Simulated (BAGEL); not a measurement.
# HF/6-31G(d) (density fitting with cc-pvqz-jkfit, spherical functions) run of CHFO (formyl fluoride)

Aim: the vertical ionisation energy of CHFO (formyl fluoride) at HF/6-31G* (density fitting with cc-pvqz-jkfit, spherical functions), from 2 runs. 

Program for the calculation: BAGEL 1.2.2.

8 further runs of the same task are left out: 8 set aside as unsound or not needed.

**Measured values to compare with.**

From NIST CCCBDB, for the gas: dipole moment 2.02 D.

The runs below are set against these values where they give the same quantity.

## 1. The molecule

The species is CHFO (4 atoms), meant as a singlet with charge 0. SMILES: `O=CF`. The coordinates come from a PBE0-D4/def2-TZVP relaxation.

Bond lengths: O1–C2 1.174 Å, C2–F3 1.336 Å, C2–H4 1.097 Å. Angles: O1–C2–F3 122.9°, O1–C2–H4 127.8°, F3–C2–H4 109.3°.

## 2. A single-point energy at HF/6-31G(d) (density fitting with cc-pvqz-jkfit, spherical functions)

The input, input.json:

```json
{ "bagel": [

{
  "title": "molecule",
  "basis": "6-31gs.json",
  "df_basis": "cc-pvqz-jkfit",
  "angstrom": "true",
  "geometry": [
    { "atom": "O", "xyz": [      -0.889340,       0.201180,       0.827740 ] },
    { "atom": "C", "xyz": [      -0.046400,       0.067520,       0.021620 ] },
    { "atom": "F", "xyz": [       0.585200,      -1.091810,      -0.181820 ] },
    { "atom": "H", "xyz": [       0.350540,       0.823120,      -0.667550 ] }
  ]
},

{
  "title": "hf"
},

{
  "title": "print",
  "file": "orbitals.molden",
  "orbitals": "true"
}

]}
```

The basis set 6-31G* is read from a file made from the Basis Set Exchange's data (not shown).

Started as:

```bash
$ BAGEL_NUM_THREADS=1 BAGEL input.json > input.out
```

Standard output:

```text
* using 1 threads per process

  ===============================================================
  ===============================================================

  *** Geometry ***

  { "atom" : "O", "xyz" : [     -1.680609,      0.380175,      1.564202 ] },
  { "atom" : "C", "xyz" : [     -0.087683,      0.127594,      0.040856 ] },
  { "atom" : "F", "xyz" : [      1.105868,     -2.063222,     -0.343590 ] },
  { "atom" : "H", "xyz" : [      0.662425,      1.555471,     -1.261487 ] },

  Number of auxiliary basis functions:      369

  Since a DF basis is specified, we compute 2- and 3-index integrals:
    o Being stored without compression. Storage requirement is 0.006 GB

  Number of basis functions:       44
  Number of electrons      :       24

    * METHOD: MOLECULE                             0.09

  *** RHF ***

  === Nuclear Repulsion ===
    67.6655037812

      * DIIS with orbital gradients will be used.

  === RHF iteration (6-31gs.json) ===
      0       -212.54220183          0.03926104           0.01
      1       -212.64594451          0.02959555           0.01
      2       -212.74325698          0.00267767           0.01
      3       -212.74462715          0.00148963           0.01
      4       -212.74503426          0.00040420           0.01
      5       -212.74511516          0.00014829           0.01
      6       -212.74512403          0.00004466           0.01
      7       -212.74512471          0.00000934           0.01
      8       -212.74512474          0.00000251           0.01
      9       -212.74512474          0.00000144           0.01
     10       -212.74512474          0.00000031           0.01
     11       -212.74512474          0.00000009           0.01
     12       -212.74512474          0.00000005           0.01
     13       -212.74512474          0.00000002           0.01
     14       -212.74512474          0.00000001           0.01
    * SCF iteration converged.

    * Permanent dipole moment:
           (   -0.493775,    -0.459318,     0.675527) a.u.

    * METHOD: HF                                   0.23

    * METHOD: PRINT                                0.01

  ===============================================================
```

Run time: 0.46 s. Hardware: 1 thread of Arm Neoverse V1, shared host.

## 3. The doublet cation

The input, calc.json:

```json
{ "bagel": [

{
  "title": "molecule",
  "basis": "6-31gs.json",
  "df_basis": "cc-pvqz-jkfit",
  "angstrom": "true",
  "geometry": [
    { "atom": "O", "xyz": [      -0.889340,       0.201180,       0.827740 ] },
    { "atom": "C", "xyz": [      -0.046400,       0.067520,       0.021620 ] },
    { "atom": "F", "xyz": [       0.585200,      -1.091810,      -0.181820 ] },
    { "atom": "H", "xyz": [       0.350540,       0.823120,      -0.667550 ] }
  ]
},

{ "title": "uhf", "charge": 1, "nopen": 1 },

{ "title": "print", "file": "orbitals.molden", "orbitals": "true" }

]}
```

The basis set 6-31G* is read from a file made from the Basis Set Exchange's data (not shown).

Started as:

```bash
$ BAGEL_NUM_THREADS=1 BAGEL calc.json > calc.out
```

Standard output:

```text
* using 1 threads per process

  ===============================================================
  ===============================================================

  *** Geometry ***

  { "atom" : "O", "xyz" : [     -1.680609,      0.380175,      1.564202 ] },
  { "atom" : "C", "xyz" : [     -0.087683,      0.127594,      0.040856 ] },
  { "atom" : "F", "xyz" : [      1.105868,     -2.063222,     -0.343590 ] },
  { "atom" : "H", "xyz" : [      0.662425,      1.555471,     -1.261487 ] },

  Number of auxiliary basis functions:      369

  Since a DF basis is specified, we compute 2- and 3-index integrals:
    o Being stored without compression. Storage requirement is 0.006 GB

  Number of basis functions:       44
  Number of electrons      :       24

    * METHOD: MOLECULE                             0.09

  *** Open-shell HF ***

  === Nuclear Repulsion ===
    67.6655037812

      * DIIS with orbital gradients will be used.

  === UHF iteration (6-31gs.json) ===
      0       -212.07973788          0.07637081           0.02
      1       -212.21255914          0.05708971           0.02
      2       -212.27890907          0.03713831           0.02
      3       -212.32527276          0.00605921           0.02
      4       -212.33414469          0.00292266           0.02
      5       -212.33610420          0.00166836           0.02
      6       -212.33703318          0.00099842           0.02
      7       -212.33743640          0.00060814           0.02
      8       -212.33762078          0.00031074           0.02
      9       -212.33766710          0.00011192           0.02
     10       -212.33767210          0.00004454           0.02
     11       -212.33767309          0.00001942           0.02
     12       -212.33767350          0.00000915           0.02
     13       -212.33767364          0.00000446           0.02
     14       -212.33767367          0.00000272           0.02
     15       -212.33767368          0.00000162           0.02
     16       -212.33767369          0.00000091           0.02
     17       -212.33767369          0.00000055           0.02
     18       -212.33767369          0.00000037           0.02
     19       -212.33767369          0.00000026           0.02
     20       -212.33767369          0.00000015           0.02
     21       -212.33767369          0.00000008           0.02
     22       -212.33767369          0.00000004           0.02
     23       -212.33767369          0.00000002           0.02
     24       -212.33767369          0.00000001           0.02
     25       -212.33767369          0.00000001           0.02
    * SCF iteration converged.

    * S^2 (UHF) is 0.7704

    * Permanent dipole moment:
           (    0.051112,    -1.108947,     0.367449) a.u.

    * METHOD: UHF                                  0.65

    * METHOD: PRINT                                0.01

  ===============================================================
```

Wall time 0.89 s (1 thread of Arm Neoverse V1, shared host).

## 4. Summary of results

Level: HF/6-31G* (density fitting with cc-pvqz-jkfit, spherical functions).

```
                                          quantity          value
                        singlet CHFO: total energy  -212.74512 Eh
                       singlet CHFO: dipole moment         2.43 D
                         singlet CHFO: HOMO energy      -13.76 eV
                         singlet CHFO: LUMO energy        4.22 eV
                       singlet CHFO: HOMO–LUMO gap       17.98 eV
                      doublet cation: total energy  -212.33767 Eh
                              doublet cation: ⟨S²⟩          0.770
vertical ionisation energy (to the doublet cation)      11.087 eV
```

What this shows: The vertical ionisation energy comes to 11.09 eV (1070 kJ/mol). The negative HOMO energy of the first species, 13.76 eV, lies 2.67 eV above that difference. At HF/6-31G*: Experiment gives 2.02 D for the dipole moment (NIST CCCBDB), so the computed value is 0.41 D (20 %) too high.
